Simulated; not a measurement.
# HCl (singlet): one geometry, many settings at distance Cl1–H2 = 1.279 Å, part 2 of 2

Gaussian basis; the settings change from run to run.

## 7. MRCISD+Q(2,3)/6-31++G**

in.yaml reads:

```yaml
crystal:
  periodic: [false, false, false]
  atoms:
    - {symbol: Cl, position_ang: [0.000000, 0.000000, 0.000000]}
    - {symbol: H, position_ang: [0.000000, 0.000000, 1.278800]}
basis:
  gaussian: {orbitals: "6-31++G**"}
hamiltonian: {pseudopotentials: {relativity: none}}
correlation: {method: fic_mrcisd_q, electrons: valence, active_space: {window: {electrons: 2, orbitals: 3}, states: [{multiplicity: 1, weights: [1, 0.5]}]}}
accuracy: high
```

Started as:

```console
dft run in.yaml --threads 1 --pin off --events-out ev --progress --plain --max-ram 2393MiB
```

Output:

```text
Functional definition: HF
  name "HF"
  cite "Fock, Z. Phys. 61, 126 (1930) doi:10.1007/BF01340294"
  parent pbe
  exchange = exact_x
  correlation = 0
470 factors; integrals over basis functions are off by at most 3.8e-9 eV
mean field evaluation 1: about -12518.6352 eV, gradient 1.1e1 eV
mean field evaluation 2: about -12518.6371 eV, gradient 1.1e1 eV
mean field evaluation 4: about -12519.0663 eV, gradient 8.6e-1 eV
mean field evaluation 8: about -12519.0704 eV, gradient 2.5e-6 eV
mean field -12519.07037692 eV, -460.0673506211 hartree, gradient 1.5e-8 eV, S^2 0.000000; 0 other end points of the search recorded, 0 dependent functions left out
reference -12519.07037692 eV, -460.0673506211 hartree; 9, 9 occupied and 20, 20 virtual orbitals, 470 factors
state -12519.12814060 eV, -460.0694733971 hartree
state -12511.26643299 eV, -459.7805609713 hartree
contracted CI cycle   1: correlation 0.00000000 eV, 0.0000000000 hartree, residual 1.80e1 eV
contracted CI cycle   2: correlation -3.94037314 eV, -0.1448060419 hartree, residual 2.73e0 eV
contracted CI cycle   3: correlation -4.04929037 eV, -0.1488086762 hartree, residual 6.15e-1 eV
contracted CI cycle   4: correlation -4.05536565 eV, -0.1490319387 hartree, residual 1.43e-1 eV
contracted CI cycle   5: correlation -4.05569391 eV, -0.1490440023 hartree, residual 3.74e-2 eV
contracted CI cycle   6: correlation -4.05571826 eV, -0.1490448969 hartree, residual 1.07e-2 eV
contracted CI cycle   7: correlation -4.05572008 eV, -0.1490449637 hartree, residual 2.81e-3 eV
contracted CI cycle   8: correlation -4.05572020 eV, -0.1490449684 hartree, residual 7.07e-4 eV
contracted CI cycle   9: correlation -4.05572021 eV, -0.1490449687 hartree, residual 1.91e-4 eV
contracted CI cycle  10: correlation -4.05572021 eV, -0.1490449687 hartree, residual 5.18e-5 eV
contracted CI cycle  11: correlation -4.05572021 eV, -0.1490449687 hartree, residual 1.34e-5 eV
contracted CI cycle  12: correlation -4.05572021 eV, -0.1490449687 hartree, residual 3.52e-6 eV
state -12519.12814060 eV, -460.0694733971 hartree; corrected -12523.42064324 eV, -460.2272199596 hartree
contracted CI cycle   1: correlation 0.00000000 eV, 0.0000000000 hartree, residual 1.77e1 eV
contracted CI cycle   2: correlation -4.15627038 eV, -0.1527401191 hartree, residual 2.71e0 eV
contracted CI cycle   3: correlation -4.27034127 eV, -0.1569321472 hartree, residual 6.31e-1 eV
contracted CI cycle   4: correlation -4.27795225 eV, -0.1572118454 hartree, residual 1.71e-1 eV
contracted CI cycle   5: correlation -4.27854568 eV, -0.1572336535 hartree, residual 5.66e-2 eV
contracted CI cycle   6: correlation -4.27862790 eV, -0.1572366750 hartree, residual 2.32e-2 eV
contracted CI cycle   7: correlation -4.27864195 eV, -0.1572371914 hartree, residual 9.49e-3 eV
contracted CI cycle   8: correlation -4.27864407 eV, -0.1572372692 hartree, residual 3.17e-3 eV
contracted CI cycle   9: correlation -4.27864429 eV, -0.1572372775 hartree, residual 1.05e-3 eV
contracted CI cycle  10: correlation -4.27864431 eV, -0.1572372784 hartree, residual 3.38e-4 eV
contracted CI cycle  11: correlation -4.27864432 eV, -0.1572372784 hartree, residual 1.04e-4 eV
contracted CI cycle  12: correlation -4.27864432 eV, -0.1572372785 hartree, residual 3.08e-5 eV
contracted CI cycle  13: correlation -4.27864432 eV, -0.1572372785 hartree, residual 8.81e-6 eV
contracted CI cycle  14: correlation -4.27864432 eV, -0.1572372785 hartree, residual 2.92e-6 eV
state -12511.26643299 eV, -459.7805609713 hartree; corrected -12515.85441896 eV, -459.9491663459 hartree
Total energy: -12520.89856848 eV, -460.1345354217 hartree
```

Run time: 1.1 s. Hardware: 1 thread of Arm Neoverse V1, shared host.

From the report: 9 determinants; active occupations (of the averaged states) 1.66, 0.33, 0.01.

## 8. BCCD(T) on UHF/cc-pVDZ

in.yaml reads:

```yaml
crystal:
  periodic: [false, false, false]
  atoms:
    - {symbol: Cl, position_ang: [0.000000, 0.000000, 0.000000]}
    - {symbol: H, position_ang: [0.000000, 0.000000, 1.278800]}
basis:
  gaussian: {orbitals: cc-pVDZ, fitting: {mean_field: def2-universal-jkfit}}
magnetization: {spin_polarized: true, initial_magnetization: 0}
correlation: {method: bccd_t, electrons: outside_noble_gas}
scf: {lower_state_search: full}
```

Same command.

Output:

```text
Functional definition: HF
  name "HF"
  cite "Fock, Z. Phys. 61, 126 (1930) doi:10.1007/BF01340294"
  parent pbe
  exchange = exact_x
  correlation = 0
146 factors; integrals over basis functions are off by at most 3.6e-1 eV
mean field evaluation 1: about -12519.2583 eV, gradient 7.5e0 eV
mean field evaluation 2: about -12519.6348 eV, gradient 2.4e0 eV
mean field evaluation 4: about -12519.6710 eV, gradient 1.1e-1 eV
mean field evaluation 8: about -12519.6348 eV, gradient 2.4e0 eV
mean field -12519.67115583 eV, -460.0894288387 hartree, gradient 4.1e-7 eV, S^2 0.000000; 0 other end points of the search recorded, 0 dependent functions left out
5 core orbitals not correlated: weight in the atoms' cores, before any rotation towards them, 1.000 or more for the frozen orbitals, at most 0.000 for the correlated occupied ones
reference -12519.67115583 eV, -460.0894288387 hartree; 4, 4 occupied and 14, 14 virtual orbitals, 146 factors
second order -3.98109029 eV of doubles, -0.00000000 eV of singles
cycle   1  -4.33748952 eV  change   -3.6e-1 eV  update   3.2e-2
cycle   2  -4.42287986 eV  change   -8.5e-2 eV  update   1.0e-2
cycle   3  -4.42810918 eV  change   -5.2e-3 eV  update   1.9e-3
cycle   4  -4.42814525 eV  change   -3.6e-5 eV  update   3.5e-4
cycle   5  -4.42807813 eV  change    6.7e-5 eV  update   7.3e-5
cycle   6  -4.42807839 eV  change   -2.5e-7 eV  update   1.2e-5
cycle   7  -4.42807962 eV  change   -1.2e-6 eV  update   3.2e-6
perturbative correction -0.06509152 eV, -0.0023920692 hartree
Total energy: -12524.16432696 eV, -460.2545498323 hartree
```

It took 0.39 s on 1 thread of Arm Neoverse V1, shared host.

From the report: ⟨S²⟩ of the determinant 0.000 (pure singlet: 0.00); correlation -4.4932 eV; largest double amplitude 0.05.

## 9. MP2 on UHF/cc-pVTZ

in.yaml reads:

```yaml
crystal:
  periodic: [false, false, false]
  atoms:
    - {symbol: Cl, position_ang: [0.000000, 0.000000, 0.000000]}
    - {symbol: H, position_ang: [0.000000, 0.000000, 1.278800]}
basis:
  gaussian: {orbitals: cc-pVTZ}
magnetization: {spin_polarized: true, initial_magnetization: 0}
correlation: {method: mp2, electrons: outside_noble_gas}
accuracy: high
```

The command is unchanged.

Output:

```text
Functional definition: HF
  name "HF"
  cite "Fock, Z. Phys. 61, 126 (1930) doi:10.1007/BF01340294"
  parent pbe
  exchange = exact_x
  correlation = 0
632 factors; integrals over basis functions are off by at most 4.0e-9 eV
mean field evaluation 1: about -12519.7393 eV, gradient 7.4e0 eV
mean field evaluation 2: about -12519.7408 eV, gradient 7.4e0 eV
mean field evaluation 4: about -12520.1361 eV, gradient 7.3e-1 eV
mean field evaluation 8: about -12520.1429 eV, gradient 2.2e-3 eV
mean field -12520.14294424 eV, -460.1067667430 hartree, gradient 1.4e-8 eV, S^2 0.000000; 0 other end points of the search recorded, 0 dependent functions left out
5 core orbitals not correlated: weight in the atoms' cores, before any rotation towards them, 1.000 or more for the frozen orbitals, at most 0.000 for the correlated occupied ones
reference -12520.14294424 eV, -460.1067667430 hartree; 4, 4 occupied and 39, 39 virtual orbitals, 632 factors
second order -5.51478329 eV of doubles, -0.00000000 eV of singles
Total energy: -12525.65772753 eV, -460.3094312910 hartree
```

Wall time 0.42 s (1 thread of Arm Neoverse V1, shared host).

From the report: ⟨S²⟩ of the determinant 0.000 (pure singlet: 0.00).

## 10. MRCISD+Q(relaxed)(4,8)/cc-pVDZ

in.yaml reads:

```yaml
crystal:
  periodic: [false, false, false]
  atoms:
    - {symbol: Cl, position_ang: [0.000000, 0.000000, 0.000000]}
    - {symbol: H, position_ang: [0.000000, 0.000000, 1.278800]}
basis:
  gaussian: {orbitals: cc-pVDZ, fitting: {mean_field: def2-universal-jkfit}}
correlation: {method: fic_mrcisd_q_relaxed, electrons: all, active_space: {window: {electrons: 4, orbitals: 8}, states: [{multiplicity: 1, weights: [0.5, 1, 1]}], root: 0}}
```

Launched as before.

Output:

```text
Functional definition: HF
  name "HF"
  cite "Fock, Z. Phys. 61, 126 (1930) doi:10.1007/BF01340294"
  parent pbe
  exchange = exact_x
  correlation = 0
146 factors; integrals over basis functions are off by at most 3.6e-1 eV
mean field evaluation 1: about -12519.2583 eV, gradient 1.1e1 eV
mean field evaluation 2: about -12519.6348 eV, gradient 3.4e0 eV
mean field evaluation 4: about -12519.6710 eV, gradient 1.5e-1 eV
mean field -12519.67115589 eV, -460.0894288411 hartree, gradient 4.6e-7 eV, S^2 0.000000; 0 other end points of the search recorded, 0 dependent functions left out
reference -12519.67115589 eV, -460.0894288411 hartree; 9, 9 occupied and 14, 14 virtual orbitals, 146 factors
state -12520.48219351 eV, -460.1192339237 hartree
state -12512.48244891 eV, -459.8252487322 hartree
state -12512.48244891 eV, -459.8252487322 hartree
contracted CI cycle   1: correlation -0.00000000 eV, -0.0000000000 hartree, residual 1.74e1 eV
contracted CI cycle   2: correlation -3.49795916 eV, -0.1285476281 hartree, residual 3.37e0 eV
contracted CI cycle   3: correlation -3.65249216 eV, -0.1342266113 hartree, residual 1.10e0 eV
contracted CI cycle   4: correlation -3.66819213 eV, -0.1348035744 hartree, residual 4.21e-1 eV
contracted CI cycle   5: correlation -3.67065426 eV, -0.1348940561 hartree, residual 1.26e-1 eV
contracted CI cycle   6: correlation -3.67087958 eV, -0.1349023364 hartree, residual 3.67e-2 eV
contracted CI cycle   7: correlation -3.67089794 eV, -0.1349030110 hartree, residual 9.63e-3 eV
contracted CI cycle   8: correlation -3.67089912 eV, -0.1349030544 hartree, residual 2.67e-3 eV
contracted CI cycle   9: correlation -3.67089921 eV, -0.1349030579 hartree, residual 7.86e-4 eV
state -12520.48219351 eV, -460.1192339237 hartree; corrected -12524.40365878 eV, -460.2633451145 hartree
contracted CI cycle   1: correlation -0.00000000 eV, -0.0000000000 hartree, residual 1.74e1 eV
contracted CI cycle   2: correlation -3.37168103 eV, -0.1239069925 hartree, residual 3.03e0 eV
contracted CI cycle   3: correlation -3.49182659 eV, -0.1283222604 hartree, residual 8.70e-1 eV
contracted CI cycle   4: correlation -3.50223527 eV, -0.1287047724 hartree, residual 2.92e-1 eV
contracted CI cycle   5: correlation -3.50346315 eV, -0.1287498961 hartree, residual 9.81e-2 eV
contracted CI cycle   6: correlation -3.50360768 eV, -0.1287552073 hartree, residual 3.74e-2 eV
contracted CI cycle   7: correlation -3.50363407 eV, -0.1287561772 hartree, residual 1.62e-2 eV
contracted CI cycle   8: correlation -3.50363881 eV, -0.1287563515 hartree, residual 6.62e-3 eV
contracted CI cycle   9: correlation -3.50363953 eV, -0.1287563777 hartree, residual 2.42e-3 eV
contracted CI cycle  10: correlation -3.50363961 eV, -0.1287563807 hartree, residual 7.23e-4 eV
contracted CI cycle   1: correlation -0.00000000 eV, -0.0000000000 hartree, residual 1.74e1 eV
contracted CI cycle   2: correlation -3.37168103 eV, -0.1239069925 hartree, residual 3.03e0 eV
contracted CI cycle   3: correlation -3.49182659 eV, -0.1283222604 hartree, residual 8.70e-1 eV
contracted CI cycle   4: correlation -3.50223527 eV, -0.1287047725 hartree, residual 2.92e-1 eV
contracted CI cycle   5: correlation -3.50346315 eV, -0.1287498961 hartree, residual 9.81e-2 eV
contracted CI cycle   6: correlation -3.50360768 eV, -0.1287552073 hartree, residual 3.74e-2 eV
contracted CI cycle   7: correlation -3.50363407 eV, -0.1287561772 hartree, residual 1.62e-2 eV
contracted CI cycle   8: correlation -3.50363881 eV, -0.1287563515 hartree, residual 6.62e-3 eV
contracted CI cycle   9: correlation -3.50363953 eV, -0.1287563777 hartree, residual 2.42e-3 eV
contracted CI cycle  10: correlation -3.50363961 eV, -0.1287563807 hartree, residual 7.23e-4 eV
state -12512.48244891 eV, -459.8252487322 hartree; corrected -12516.17174498 eV, -459.9608278620 hartree
state -12512.48244891 eV, -459.8252487322 hartree; corrected -12516.17174498 eV, -459.9608278620 hartree
Total energy: -12524.40365878 eV, -460.2633451145 hartree
```

It took 7.5 s on 1 thread of Arm Neoverse V1, shared host.

From the report: 202 determinants; active occupations (of the averaged states) 1.58, 1.58, 0.80, 0.01, 0.01, 0.01, 0.01, 0.00.

## 11. All runs side by side

Where basis and cores are those of an earlier FCI/cc-pVDZ run (-12524.1783 eV), and the state is the same kind, the miss against it is given. † marks a result that the program doubts.

| level | correlated | functions | energy (eV) | from FCI (meV) | time |
| --- | --- | --- | --- | --- | --- |
| CCSDT on UHF/def2-mTZVP | valence | 25 | -12524.0314 |  | 1 s |
| CCSD/6-31G* (on r2SCAN orbitals) | all | 21 | -12523.1694 |  | 1.1 s |
| CASCI(2,2)/cc-pVDZ (excited root 1 of an average) † |  | 23 | -12510.5409 |  | 0.15 s |
| NEVPT2(4,7)/cc-pVDZ (relativity set) | valence | 23 | -12557.6106 |  | 1.9 s |
| BCCD on UHF/cc-pVDZ | outside noble gas | 23 | -12524.0996 | 78.8 | 0.39 s |
| MRCISD+Q(2,3)/6-31++G** (mean of several states) | valence | 29 | -12520.8986 |  | 1.1 s |
| BCCD(T) on UHF/cc-pVDZ | outside noble gas | 23 | -12524.1643 | 14.0 | 0.39 s |
| MP2 on UHF/cc-pVTZ | outside noble gas | 48 | -12525.6577 |  | 0.42 s |
| MRCISD+Q(relaxed)(4,8)/cc-pVDZ (lowest root of an average) | all | 23 | -12524.4037 |  | 7.5 s |

## 12. Outcome

The summary covers parts 1 to 2.

```
quantity                                                              value
    runs                                                                  9
quickest        CASCI(2,2)/cc-pVDZ (excited root 1 of an average) †, 0.15 s
 slowest  MRCISD+Q(relaxed)(4,8)/cc-pVDZ (lowest root of an average), 7.5 s
```

**Reading.** Total energies in different bases, with other cores or another treatment of relativity can't be set against each other. MRCISD+Q(relaxed)(4,8)/cc-pVDZ (lowest root of an average) took 50 times as long as CASCI(2,2)/cc-pVDZ (excited root 1 of an average) †; the jobs differ in more than the method. Among the correlated runs with a miss given, it spans +14 to +79 meV.
